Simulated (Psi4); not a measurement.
# C4H6 (Bicyclo[1.1.0]butane) at B3LYP/cc-pVDZ

Aim: the energy change on altering one bond length of C4H6 (Bicyclo[1.1.0]butane) at B3LYP/cc-pVDZ, from 2 runs. 

Program for the calculation: Psi4 1.11.

1 further run of the same task is left out (set aside as unsound or not needed).

**Experimental background.**

NIST CCCBDB quotes, for the gas: dipole moment 0.68 D.

The results are compared with them further down.

## Step 1: The molecule

The species is C4H6 (10 atoms), meant as a singlet with charge 0. As SMILES, `C1C2CC12`. The shape is that of a PBE0-D4/def2-TZVP optimisation.

Bond lengths: C1–C2 1.489 Å, C2–C3 1.489 Å, C1–C4 1.489 Å, C2–C4 1.478 Å, C3–C4 1.489 Å, C1–H5 1.086 Å, C1–H6 1.091 Å, C2–H7 1.078 Å, C3–H8 1.091 Å, C3–H9 1.086 Å, C4–H10 1.078 Å. Some angles: C1–C2–C3 98.3°, C1–C2–C4 60.3°, C3–C2–C4 60.3°, C2–C1–C4 59.5°, C2–C3–C4 59.5°, C1–C4–C2 60.3°, C1–C4–C3 98.3°, C2–C4–C3 60.3°, C1–C2–H7 130.1°, C3–C2–H7 130.1°.

## Step 2: Energy and forces at B3LYP/cc-pVDZ

Input file input.inp:

```
memory 2200 MB

molecule system {
  0 1
  C     -0.94554336     1.75033993    -0.95669275
  C     -0.90721972    -1.04609569    -0.64211004
  C      0.44280063    -1.16091545     1.82460616
  C      1.44051933     0.42093649    -0.27845114
  H     -1.09819544     2.46921064    -2.87295063
  H     -1.88794978     2.90556730     0.46700802
  H     -1.32430117    -2.52338909    -1.98024401
  H     -0.39062529    -0.23417486     3.46660809
  H      1.45881188    -2.89273606     2.24962447
  H      3.21170293     0.31123789    -1.27739817
  units bohr
  symmetry c1
  no_reorient
  no_com
}

set puream true
set e_convergence 1e-09
set d_convergence 1e-08
set scf_type pk
set dft_radial_points 99
set dft_spherical_points 590

e_tot, wfn = gradient('b3lyp/cc-pVDZ', return_wfn=True)
oeprop(wfn, 'MULLIKEN_CHARGES', 'WIBERG_LOWDIN_INDICES', 'QUADRUPOLE')
```

Launch:

```sh
$ psi4 -i input.inp -o input.out -n 1
```

input.out:

```text
[...]
  Running in c1 symmetry.
[...]
  Nuclear repulsion =  116.967317420389790
[...]
  Multiplicity = 1
[...]
  Nalpha       = 15
  Nbeta        = 15
[...]
    Number of basis functions: 86
[...]
   @RKS iter   1:  -155.59858167018768    2.76328e-01   9.11729e-03 ADIIS/DIIS
[...]
   @RKS iter  11:  -155.95322497968667   -6.53699e-13   3.44511e-09 DIIS
[...]
    Orbital Energies [Eh]
    ---------------------
    Doubly Occupied:
       1A    -10.197112     2A    -10.196855     3A    -10.196605
       4A    -10.196596     5A     -0.928253     6A     -0.687471
       7A     -0.574918     8A     -0.572690     9A     -0.517489
      10A     -0.431833    11A     -0.423190    12A     -0.366332
      13A     -0.324193    14A     -0.312439    15A     -0.245673
[...]
  @RKS Final Energy:  -155.95322497968667
   => Energetics <=
    Nuclear Repulsion Energy =            116.9673174203897901
    One-Electron Energy =                -439.5546210345776785
    Two-Electron Energy =                 186.0315932332529769
    DFT Exchange-Correlation Energy =     -19.3975145987517656
    Empirical Dispersion Energy =           0.0000000000000000
    VV10 Nonlocal Energy =                  0.0000000000000000
    Total Energy =                       -155.9532249796866665
[...]
  -Total Gradient:
     Atom            X                  Y                   Z
    ------   -----------------  -----------------  -----------------
       1        0.002812809008    -0.004943462814     0.001814262771
       2        0.008711660504     0.005881026764     0.001812322166
       3       -0.000759848567     0.002552142767    -0.005350159838
       4       -0.009203330091    -0.005320763275    -0.000972118805
       5        0.000588848777    -0.002456760244     0.006045911776
       6        0.003178283105    -0.004072834919    -0.004078638832
       7        0.001578444055     0.005082156820     0.004531093995
       8        0.002424541070    -0.002491115977    -0.005588253669
       9       -0.003206355286     0.005498968142    -0.001555224202
      10       -0.006124894616     0.000270459083     0.003340533755
[...]
 Multipole Moments:
 ------------------------------------------------------------------------------------
     Multipole            Electronic (a.u.)      Nuclear  (a.u.)        Total (a.u.)
 ------------------------------------------------------------------------------------
 L = 1.  Multiply by 2.5417464519 to convert [e a0] to [Debye]
 Dipole X            :         -0.0290284            0.1527844            0.1237560
 Dipole Y            :          0.0335649           -0.1786925           -0.1451276
 Dipole Z            :          0.0495549           -0.2632388           -0.2136839
 Magnitude           :                                                    0.2864234
 L = 2.  Multiply by 1.3450342976 to convert [e a0^2] to [Debye ang]
 Quadrupole XX       :        -62.2368640           43.0495263          -19.1873376
 Quadrupole XY       :         10.9154217          -11.6664170           -0.7509952
[...]
```

It took 33 s on 1 thread of Intel Xeon Platinum 8375C at 2.90GHz (Ice Lake), shared host; peak memory 1 GiB.

## Step 3: The distorted shape: the energy at B3LYP/cc-pVDZ

Input file c4h6.inp:

```
memory 2.2 GB

molecule molecule1 {
  0 1
  C     -0.435736     0.621911     0.304974
  C     -0.415456    -0.857899     0.471444
  C      0.298944    -0.918659     1.776774
  C      0.826914    -0.081579     0.663884
  H     -0.581140     1.306650    -1.520300
  H     -0.934436     1.233231     1.058364
  H     -0.636166    -1.639649    -0.236666
  H     -0.142086    -0.428249     2.645684
  H      0.836594    -1.835099     2.001684
  H      1.764184    -0.139629     0.135264
  symmetry c1
  no_reorient
  no_com
}

set {
  basis cc-pVDZ
  puream true
  e_convergence 1e-09
  d_convergence 1e-08
  scf_type pk
  dft_radial_points 99
  dft_spherical_points 590
}

E, wfn = energy("b3lyp", return_wfn=True)
oeprop(wfn, "LOWDIN_CHARGES", "QUADRUPOLE", "DIPOLE", title="B3LYP")
print_variables()
```

Launch:

```sh
$ psi4 c4h6.inp c4h6.out -n 1
```

c4h6.out:

```text
[...]
  Running in c1 symmetry.
[...]
  Nuclear repulsion =  114.547082815077303
[...]
  Multiplicity = 1
[...]
  Nalpha       = 15
  Nbeta        = 15
[...]
    Number of basis functions: 86
[...]
   @RKS iter   1:  -155.32451503108197    3.38557e-01   1.01494e-02 ADIIS/DIIS
[...]
   @RKS iter  12:  -155.82873758502393   -1.79057e-12   4.89402e-09 DIIS
[...]
    Orbital Energies [Eh]
    ---------------------
    Doubly Occupied:
       1A    -10.250135     2A    -10.212478     3A    -10.210918
       4A    -10.210650     5A     -0.943297     6A     -0.686157
       7A     -0.583010     8A     -0.581343     9A     -0.507277
      10A     -0.446253    11A     -0.420138    12A     -0.336974
      13A     -0.324917    14A     -0.293748    15A     -0.254022
[...]
  @RKS Final Energy:  -155.82873758502393
   => Energetics <=
    Nuclear Repulsion Energy =            114.5470828150773031
    One-Electron Energy =                -434.3829774809398145
    Two-Electron Energy =                 183.2630910940150386
    DFT Exchange-Correlation Energy =     -19.2559340131764678
    Empirical Dispersion Energy =           0.0000000000000000
    VV10 Nonlocal Energy =                  0.0000000000000000
    Total Energy =                       -155.8287375850239300
[...]
 Multipole Moments:
 ------------------------------------------------------------------------------------
     Multipole            Electronic (a.u.)      Nuclear  (a.u.)        Total (a.u.)
 ------------------------------------------------------------------------------------
 L = 1.  Multiply by 2.5417464519 to convert [e a0] to [Debye]
 Dipole X            :         -3.4701015            3.6943125            0.2242111
 Dipole Y            :         16.4427517          -16.8565479           -0.4137962
 Dipole Z            :        -43.9721861           44.1940536            0.2218675
 Magnitude           :                                                    0.5203106
 L = 2.  Multiply by 1.3450342976 to convert [e a0^2] to [Debye ang]
 Quadrupole XX       :        -63.2128491           43.7875671          -19.4252820
 Quadrupole XY       :         13.9795951          -14.7459472           -0.7663521
[...]
```

It took 26 s on 1 thread of Intel Xeon Platinum 8375C at 2.90GHz (Ice Lake), shared host; peak memory 1 GiB.

## Step 4: What came out

Level: B3LYP/cc-pVDZ.

| quantity | value |
| --- | --- |
| first shape: total energy | -155.95322 Eh |
| first shape: dipole moment | 0.73 D |
| first shape: HOMO energy | -6.69 eV |
| first shape: LUMO energy | 1.91 eV |
| first shape: HOMO–LUMO gap | 8.59 eV |
| first shape: largest force on an atom | 0.549 eV/Å |
| distorted shape: total energy | -155.82874 Eh |
| distorted shape: dipole moment | 1.32 D |
| distorted shape: HOMO energy | -6.91 eV |
| distorted shape: LUMO energy | -1.86 eV |
| distorted shape: HOMO–LUMO gap | 5.05 eV |
| energy change with the C1–H5 bond stretched from 1.086 to 1.955 Å | 3.387 eV |

With the C1–H5 bond stretched from 1.086 to 1.955 Å the energy rises by 3.39 eV (327 kJ/mol). The first shape isn't relaxed at this level, so the change isn't measured from a minimum. A restricted reference can't describe the breaking bond well at this length. The largest force (first shape) is 0.55 eV/Å: the shape isn't a stationary point for this species at this level. The measured dipole moment is 0.68 D (NIST CCCBDB); the computed value is 0.05 D (7 %) too high.
